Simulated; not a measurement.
According to DFT-LDA with PAW potentials, Zr in the hcp (Mg type) structure (P6_3/mmc) relaxes to a = 3.143 Å, c = 5.092 Å. Zr has 12 nearest neighbours from 3.13 Å (anticuboctahedral).

Electronic character: metallic (no gap).

An equation-of-state fit gives a bulk modulus of 101 GPa. The relaxed-ion elastic constants in GPa are C11 = 128, C12 = 89.7, C13 = 81.0, C33 = 175, C44 = 18.0. The elastic constants imply a Debye temperature near 214 K. The highest mode at Γ lies at 172 cm⁻¹.

Measured, for comparison: V (Å³/atom) 23.18 [static lattice; 0 K; as given in K. Lejaeghere, V. Van Speybroeck, G. Van Oost et al., Critical reviews in solid state and materials sciences (2013), arXiv:1204.2733] against 21.79; B₀ (GPa) 95.9 [static lattice; 0 K; sources disagree; as given in Vázquez-Parga, Fernández-Martínez, Viñes, J. Chem. Theory Comput. (2023), doi:10.1021/acs.jctc.3c00612] against 101; C11 (GPa) 155 [0 K or low temperature; 4 K; as given in Emmanuel Clouet, Physical Review B (2012), arXiv:1210.1082] against 128. The calculation is for a static lattice.

The LDA relaxation kept the symmetry of its start. No spin polarisation was allowed. As this level gives no gap, shear constants depend on the k-mesh and smearing (Fermi–Dirac, 0.1 eV here). As this level gives no gap, phonon frequencies hold no LO–TO term and depend on the k-mesh and smearing (Fermi–Dirac, 0.1 eV here). Axis ratios of metals converge slowly with the k-mesh, so a and c are less sure than the volume. Spin–orbit coupling is left out wherever it is not named.

Potentials: the earlier of the program's two PAW sets. The files were generated under PBE; for other functionals the program regenerates the frozen cores, and for LDA and PBEsol the local potential too.
